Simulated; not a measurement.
For 1T (CdI2-type) PtSe₂, r²SCAN (plane waves, PAW) gives:

```
Property                                 Value
------------------------------  --------------
lattice parameter a                    3.717 Å
lattice parameter c                    5.831 Å
elastic constant C11                   148 GPa
elastic constant C44                  7.12 GPa
Voigt–Reuss–Hill shear modulus        19.3 GPa
enthalpy of formation           -0.458 eV/atom
```

What does HSE06 (plane waves, PAW) give for the same quantities?


- lattice constant a: 3.695 Å (falls by 0.6 %)
- lattice parameter c: 6.560 Å (rises by 13 %)
- elastic constant C11: 129 GPa (falls by 13 %)
- elastic constant C44: 0.62 GPa (falls by 91 %)
- Voigt–Reuss–Hill shear modulus: 12.8 GPa (drops by 34 %)
- formation enthalpy: -0.502 eV/atom (moves by -0.044 eV/atom)

For comparison: lattice constant a 3.727 Å (measured, temperature not stated, no zero-point or thermal correction; as tabulated in Björkman (2014), arXiv:1406.2436); lattice parameter c 5.074 Å (measured, temperature not stated, zero-point anharmonic expansion removed (computed with revB86b-DF2); no thermal correction; as tabulated in Björkman (2014), arXiv:1406.2436).

Changes are worked out from the printed values.

Unless a cell is named, each level is at its own relaxed cell (r²SCAN 23.26, HSE06 25.85 Å³/atom). HSE06's elastic constants come from a separate relaxation that ended at c = 6.617 Å; the soft C44 depends on this spacing.

Levels without +SOC leave out spin–orbit coupling, which shifts energies and cells of such heavy elements.

Caveats: an element that serves as reference has a cell well above its measured volume (r²SCAN, and more so HSE06); for a layered or molecular solid the relaxed cell lies over 5 % above the published volume, where the minimum can be shallow (r²SCAN, and more so HSE06); the cell comes from a level without a dispersion term, which matters for the spacing of layers, chains or molecules (r²SCAN, HSE06). The program's density-functional and Hartree–Fock values are scalar-relativistic unless marked +SOC, with PAW data made under PBE.
